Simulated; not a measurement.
# Al2H2 (singlet): correlated methods under varied settings at scale of all distances = 1.287

What do other methods and options give for Al2H2 (singlet) at this geometry, and how long do they take?

Program: an electronic-structure code, Gaussian basis. Level of theory: the settings change from run to run. These are calculated values, not measurements.

8 further runs of the same task are left out: 6 that didn't finish, 2 set aside as unsound or not needed.

### Step 1. The geometry

The geometry derives from a PBE0/def2-TZVP stationary point (not a proven minimum). All distances are scaled together.

4 atoms, charge 0, spin multiplicity 1.

Atoms are counted from 1 here; the program's logs count them from 0.

No contacts short enough for the rule that draws bonds.

### Step 2. MRCISD+Q(relaxed)(2,8)/6-31G

Contents of in.yaml:

```yaml
crystal:
  periodic: [false, false, false]
  atoms:
    - {symbol: Al, position_ang: [0.000000, -0.197560, 1.683897]}
    - {symbol: Al, position_ang: [0.000000, 0.197560, -1.683897]}
    - {symbol: H, position_ang: [0.000000, 1.472197, 2.937598]}
    - {symbol: H, position_ang: [0.000000, -1.472197, -2.937598]}
basis:
  gaussian: {orbitals: 6-31G, point_charges: [{charge: 0.50, position_ang: [4.212, -0.533, 0.421]}]}
hamiltonian: {pseudopotentials: {relativity: none}}
correlation: {method: fic_mrcisd_q_relaxed, electrons: outside_noble_gas, active_space: {window: {electrons: 2, orbitals: 8}}}
scf: {lower_state_search: off}
```

The run is started by

```bash
$ dft run in.yaml --threads 1 --pin off --events-out ev --progress --plain --max-ram 2393MiB
```

Output:

```text
Functional definition: HF
  name "HF"
  cite "Fock, Z. Phys. 61, 126 (1930) doi:10.1007/BF01340294"
  parent pbe
  exchange = exact_x
  correlation = 0
these checks for a lower state are left out or cut short: stability, starts, cluster_reference, orbital_swaps, neighbouring_geometries, increment
340 factors; integrals over basis functions are off by at most 1.9e-4 eV
mean field evaluation 1: about -13191.4815 eV, gradient 9.9e0 eV
mean field evaluation 2: about -13191.4822 eV, gradient 9.9e0 eV
mean field evaluation 4: about -13192.3879 eV, gradient 6.9e-1 eV
mean field evaluation 8: about -13192.3941 eV, gradient 5.3e-4 eV
mean field -13192.39408769 eV, -484.8115405966 hartree, gradient 5.3e-6 eV, S^2 0.000000; 0 other end points of the search recorded, 0 dependent functions left out
reference -13192.39408769 eV, -484.8115405966 hartree; 14, 14 occupied and 16, 16 virtual orbitals, 340 factors
state -13193.08158658 eV, -484.8368057149 hartree
contracted CI cycle   1: correlation 0.00000000 eV, 0.0000000000 hartree, residual 7.41e0 eV
contracted CI cycle   2: correlation -1.93202750 eV, -0.0710007010 hartree, residual 2.00e0 eV
contracted CI cycle   3: correlation -2.10334585 eV, -0.0772965344 hartree, residual 6.85e-1 eV
contracted CI cycle   4: correlation -2.12207703 eV, -0.0779848924 hartree, residual 2.70e-1 eV
contracted CI cycle   5: correlation -2.12523617 eV, -0.0781009885 hartree, residual 1.20e-1 eV
contracted CI cycle   6: correlation -2.12591249 eV, -0.0781258431 hartree, residual 5.86e-2 eV
contracted CI cycle   7: correlation -2.12610274 eV, -0.0781328344 hartree, residual 3.07e-2 eV
contracted CI cycle   8: correlation -2.12614983 eV, -0.0781345651 hartree, residual 1.49e-2 eV
contracted CI cycle   9: correlation -2.12615911 eV, -0.0781349061 hartree, residual 6.12e-3 eV
contracted CI cycle  10: correlation -2.12616055 eV, -0.0781349590 hartree, residual 2.54e-3 eV
contracted CI cycle  11: correlation -2.12616081 eV, -0.0781349685 hartree, residual 1.09e-3 eV
contracted CI cycle  12: correlation -2.12616086 eV, -0.0781349704 hartree, residual 5.00e-4 eV
state -13193.08158658 eV, -484.8368057149 hartree; corrected -13195.45869560 eV, -484.9241628601 hartree
WARN: 3 active orbitals are nearly empty or full. The corrections depend on them more than the energy does, and are more stable in an active space without them
Total energy: -13195.45869560 eV, -484.9241628601 hartree
Checks for a lower state left out: stability, starts, cluster_reference, orbital_swaps, neighbouring_geometries, increment
```

Wall time 3 s (1 thread of Arm Neoverse V1, shared host); peak memory 0.26 GiB.

From the report: 64 determinants; active occupations 1.91, 0.04, 0.04, 0.01, 0.00, 0.00, 0.00, 0.00. 

### Step 3. NEVPT2(4,5)/6-31G

Contents of in.yaml:

```yaml
crystal:
  periodic: [false, false, false]
  atoms:
    - {symbol: Al, position_ang: [0.000000, -0.197560, 1.683897]}
    - {symbol: Al, position_ang: [0.000000, 0.197560, -1.683897]}
    - {symbol: H, position_ang: [0.000000, 1.472197, 2.937598]}
    - {symbol: H, position_ang: [0.000000, -1.472197, -2.937598]}
basis:
  gaussian: {orbitals: 6-31G}
correlation: {method: sc_nevpt2, electrons: valence, active_space: {window: {electrons: 4, orbitals: 5}}}
output: {forces: true}
```

Launched as before.

Output:

```text
Functional definition: HF
  name "HF"
  cite "Fock, Z. Phys. 61, 126 (1930) doi:10.1007/BF01340294"
  parent pbe
  exchange = exact_x
  correlation = 0
340 factors; integrals over basis functions are off by at most 1.9e-4 eV
mean field evaluation 1: about -13191.5916 eV, gradient 1.0e1 eV
mean field evaluation 2: about -13191.5923 eV, gradient 1.0e1 eV
mean field evaluation 4: about -13192.5194 eV, gradient 6.9e-1 eV
mean field evaluation 8: about -13192.5257 eV, gradient 4.7e-4 eV
mean field -13192.52572883 eV, -484.8163783194 hartree, gradient 4.2e-6 eV, S^2 0.000000; 0 other end points of the search recorded, 0 dependent functions left out; unrestricted orbitals would lower it
reference -13192.52572883 eV, -484.8163783194 hartree; 14, 14 occupied and 16, 16 virtual orbitals, 340 factors
state -13193.75280727 eV, -484.8614726203 hartree
state -13193.75280727 eV, -484.8614726203 hartree; corrected -13194.78779475 eV, -484.8995077087 hartree
state -13193.44720384 eV, -484.8502419013 hartree
state -13193.44720384 eV, -484.8502419013 hartree; corrected -13194.64717516 eV, -484.8943400339 hartree
state -13193.75280727 eV, -484.8614726203 hartree; corrected -13194.78779475 eV, -484.8995077087 hartree
the calculation of the forces begins
WARN: the results are in doubt because the forces break the atoms' symmetry
Total energy: -13194.78779475 eV, -484.8995077087 hartree
Atom 0 at     0.000000    -0.197560     1.683897 Å, force    -0.000000     1.226918     0.853853 eV/Å
Atom 1 at     0.000000     0.197560    -1.683897 Å, force     0.000000    -1.255248    -0.872874 eV/Å
Atom 2 at     0.000000     1.472197     2.937598 Å, force    -0.000000    -1.229640    -0.936950 eV/Å
Atom 3 at     0.000000    -1.472197    -2.937598 Å, force    -0.000000     1.257970     0.955971 eV/Å
Dipole moment:    -0.000000     0.007417     0.013368 e Å
In doubt: the forces break the atoms' symmetry
```

Run time: 1.5 s. Hardware: 1 thread of Arm Neoverse V1, shared host.

From the report: 100 determinants; active occupations 1.93, 1.93, 0.07, 0.06, 0.00. Mind the lines of doubt at the end of the log.

### Step 4. BCCD(T) on RHF/6-31G

in.yaml, as its differences from that of step 3:

```diff
@@ -9,3 +9,5 @@
   gaussian: {orbitals: 6-31G}
-correlation: {method: sc_nevpt2, electrons: valence, active_space: {window: {electrons: 4, orbitals: 5}}}
+magnetization: {spin_polarized: false}
+correlation: {method: bccd_t, electrons: outside_noble_gas}
+scf: {omitted_lower_state_checks: [cluster_reference]}
 output: {forces: true}
```

Same command.

Output:

```text
Functional definition: HF
  name "HF"
  cite "Fock, Z. Phys. 61, 126 (1930) doi:10.1007/BF01340294"
  parent pbe
  exchange = exact_x
  correlation = 0
these checks for a lower state are left out or cut short: cluster_reference
340 factors; integrals over basis functions are off by at most 1.9e-4 eV
mean field evaluation 1: about -13191.5916 eV, gradient 1.0e1 eV
mean field evaluation 2: about -13191.5923 eV, gradient 1.0e1 eV
mean field evaluation 4: about -13192.5194 eV, gradient 6.9e-1 eV
mean field evaluation 8: about -13192.5257 eV, gradient 4.7e-4 eV
mean field -13192.52572883 eV, -484.8163783194 hartree, gradient 4.2e-6 eV, S^2 0.000000; 0 other end points of the search recorded, 0 dependent functions left out; unrestricted orbitals would lower it
10 core orbitals not correlated: weight in the atoms' cores, before any rotation towards them, 1.000 or more for the frozen orbitals, at most 0.000 for the correlated occupied ones
reference -13192.52572883 eV, -484.8163783194 hartree; 4, 4 occupied and 16, 16 virtual orbitals, 340 factors
second order -1.85342398 eV of doubles, -0.00000000 eV of singles
cycle   1  -2.47879059 eV  change   -6.3e-1 eV  update   1.0e-1
cycle   2  -2.91614595 eV  change   -4.4e-1 eV  update   5.0e-2
cycle   3  -2.92849251 eV  change   -1.2e-2 eV  update   1.2e-2
cycle   4  -2.93064545 eV  change   -2.2e-3 eV  update   5.9e-3
cycle   5  -2.93366671 eV  change   -3.0e-3 eV  update   3.3e-3
cycle   6  -2.93153050 eV  change    2.1e-3 eV  update   1.6e-3
cycle   7  -2.93106868 eV  change    4.6e-4 eV  update   7.4e-4
cycle   8  -2.93162859 eV  change   -5.6e-4 eV  update   2.6e-4
cycle   9  -2.93152307 eV  change    1.1e-4 eV  update   8.6e-5
cycle  10  -2.93147097 eV  change    5.2e-5 eV  update   4.1e-5
cycle  11  -2.93144582 eV  change    2.5e-5 eV  update   2.2e-5
cycle  12  -2.93146341 eV  change   -1.8e-5 eV  update   1.0e-5
cycle  13  -2.93146964 eV  change   -6.2e-6 eV  update   3.3e-6
cycle  14  -2.93146696 eV  change    2.7e-6 eV  update   1.4e-6
perturbative correction -0.04740860 eV, -0.0017422338 hartree
the calculation of the forces begins
Total energy: -13195.50460439 eV, -484.9258499770 hartree
Atom 0 at     0.000000    -0.197560     1.683897 Å, force    -0.000000     1.257262     0.820494 eV/Å
Atom 1 at     0.000000     0.197560    -1.683897 Å, force     0.000000    -1.257262    -0.820494 eV/Å
Atom 2 at     0.000000     1.472197     2.937598 Å, force    -0.000000    -1.248499    -0.943074 eV/Å
Atom 3 at     0.000000    -1.472197    -2.937598 Å, force    -0.000000     1.248499     0.943074 eV/Å
Dipole moment:    -0.000000     0.000000    -0.000000 e Å
Checks for a lower state left out: cluster_reference
```

Wall time 0.6 s (1 thread of Arm Neoverse V1, shared host).

From the report: correlation -2.9789 eV; largest double amplitude 0.11.

### Step 5. CCSD on UHF/def2-SVP

Contents of in.yaml:

```yaml
crystal:
  periodic: [false, false, false]
  atoms:
    - {symbol: Al, position_ang: [0.000000, -0.197560, 1.683897]}
    - {symbol: Al, position_ang: [0.000000, 0.197560, -1.683897]}
    - {symbol: H, position_ang: [0.000000, 1.472197, 2.937598]}
    - {symbol: H, position_ang: [0.000000, -1.472197, -2.937598]}
basis:
  gaussian: {orbitals: def2-SVP}
magnetization: {spin_polarized: true, initial_magnetization: 0}
hamiltonian: {pseudopotentials: {relativity: scalar}}
correlation: {method: ccsd, electrons: outside_noble_gas}
scf: {lower_state_search: off}
```

Same command.

Output:

```text
Functional definition: HF
  name "HF"
  cite "Fock, Z. Phys. 61, 126 (1930) doi:10.1007/BF01340294"
  parent pbe
  exchange = exact_x
  correlation = 0
these checks for a lower state are left out or cut short: stability, starts, cluster_reference, orbital_swaps, neighbouring_geometries, increment
418 factors; integrals over basis functions are off by at most 1.4e-3 eV
mean field evaluation 1: about -13209.8757 eV, gradient 7.7e0 eV
mean field evaluation 2: about -13209.8809 eV, gradient 7.7e0 eV
mean field evaluation 4: about -13210.9114 eV, gradient 6.4e-1 eV
mean field evaluation 8: about -13210.9222 eV, gradient 6.3e-4 eV
mean field -13210.92218407 eV, -485.4924355799 hartree, gradient 4.3e-6 eV, S^2 0.000000; 0 other end points of the search recorded, 0 dependent functions left out
10 core orbitals not correlated: weight in the atoms' cores, before any rotation towards them, 1.000 or more for the frozen orbitals, at most 0.000 for the correlated occupied ones
reference -13210.92218407 eV, -485.4924355799 hartree; 4, 4 occupied and 32, 32 virtual orbitals, 418 factors
second order -2.84363334 eV of doubles, -0.00000000 eV of singles
cycle   1  -3.53507598 eV  change   -6.9e-1 eV  update   9.7e-2
cycle   2  -3.94321191 eV  change   -4.1e-1 eV  update   4.6e-2
cycle   3  -3.97476620 eV  change   -3.2e-2 eV  update   1.4e-2
cycle   4  -3.98025500 eV  change   -5.5e-3 eV  update   5.9e-3
cycle   5  -3.98168609 eV  change   -1.4e-3 eV  update   2.6e-3
cycle   6  -3.98087429 eV  change    8.1e-4 eV  update   1.4e-3
cycle   7  -3.98033741 eV  change    5.4e-4 eV  update   7.0e-4
cycle   8  -3.98069798 eV  change   -3.6e-4 eV  update   3.0e-4
cycle   9  -3.98070913 eV  change   -1.1e-5 eV  update   1.2e-4
cycle  10  -3.98062438 eV  change    8.5e-5 eV  update   5.1e-5
cycle  11  -3.98061325 eV  change    1.1e-5 eV  update   2.4e-5
cycle  12  -3.98061382 eV  change   -5.7e-7 eV  update   1.2e-5
cycle  13  -3.98062714 eV  change   -1.3e-5 eV  update   5.4e-6
cycle  14  -3.98062737 eV  change   -2.3e-7 eV  update   1.9e-6
Total energy: -13214.90281144 eV, -485.6387209375 hartree
Relativity: scalar
Checks for a lower state left out: stability, starts, cluster_reference, orbital_swaps, neighbouring_geometries, increment
```

It took 0.51 s on 1 thread of Arm Neoverse V1, shared host.

From the report: ⟨S²⟩ of the determinant 0.000 (pure singlet: 0.00); correlation -3.9806 eV; T1 0.022; largest double amplitude 0.11.

### Step 6. All runs side by side

Where basis and cores are those of an earlier FCI/6-31G run (-13195.5325 eV), and the state is the same kind, the miss against it is given. † marks a result that the program doubts.

```csv
level,correlated,functions,energy (eV),from FCI (meV),time
"MRCISD+Q(relaxed)(2,8)/6-31G (beside a point charge) †",outside noble gas,30,-13195.4587,,3 s
"NEVPT2(4,5)/6-31G †",valence,30,-13194.7878,,1.5 s
BCCD(T) on RHF/6-31G,outside noble gas,30,-13195.5046,27.9,0.6 s
CCSD on UHF/def2-SVP (relativity set),outside noble gas,46,-13214.9028,,0.51 s
```

### Step 7. Outcome

```
quantity                                                        value
    runs                                                            4
quickest                CCSD on UHF/def2-SVP (relativity set), 0.51 s
 slowest  MRCISD+Q(relaxed)(2,8)/6-31G (beside a point charge) †, 3 s
```

Total energies in different bases, with other cores or another treatment of relativity can't be set against each other. MRCISD+Q(relaxed)(2,8)/6-31G (beside a point charge) † took 6 times as long as CCSD on UHF/def2-SVP (relativity set); the jobs differ in more than the method.
